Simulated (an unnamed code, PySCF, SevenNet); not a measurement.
Rock-salt LiF, bulk modulus

Reference value: 76.3 GPa (measured, 0 K value with the zero-point phonon effect removed; as tabulated in Mejia-Rodriguez and Trickey (2018), arXiv:1807.09216).

```csv
level (code),value (GPa),cell (Å³/atom),error (%)
SevenNet-l3i5,59.3,8.52,-22
LDA (unnamed code),86.8,7.47,+13.8
PBE (unnamed code),67.1,8.41,-12.1
PBE-D3(BJ) (unnamed code),74.6,8.00,-2.2
r²SCAN-D4 (unnamed code),78.6,7.88,+3.0
Hartree–Fock (unnamed code),77.7,7.97,+1.8
MP2 (PySCF),65.7 ± 2,8.29,-13.9
```

Once the reference is moved by up to 1.7 % (a margin picked here for doubts on the reference and the settings) and values within 1.7 % count as equal, the nearest can be Hartree–Fock (+1.8 %), PBE-D3(BJ) (-2.2 %) or r²SCAN-D4 (+3.0 %). Of all the levels in the table, SevenNet-l3i5 (-22 %) misses by most. Within 10 %: PBE-D3(BJ), r²SCAN-D4, Hartree–Fock.

A ± on a computed value is a rough bar: the spread of its extrapolation, a floor set from checks against published values, or a statistical error. The MP2 run leaves the Li 1s shell, the only occupied shell of Li⁺, out of the correlation, and its bar doesn't cover this: its miss is not that of MP2 with all electrons correlated. Each level is taken at its own relaxed cell. Cutoffs and k meshes differ between the levels. The unnamed code's density-functional and Hartree–Fock values are scalar-relativistic unless marked +SOC, with PAW data made under PBE.

Machine-learned potentials (SevenNet-l3i5) are trained on DFT data: a solid inside that data is no test of them.

Differences are worked out from the printed values.

The unnamed code is a program for electronic structure.
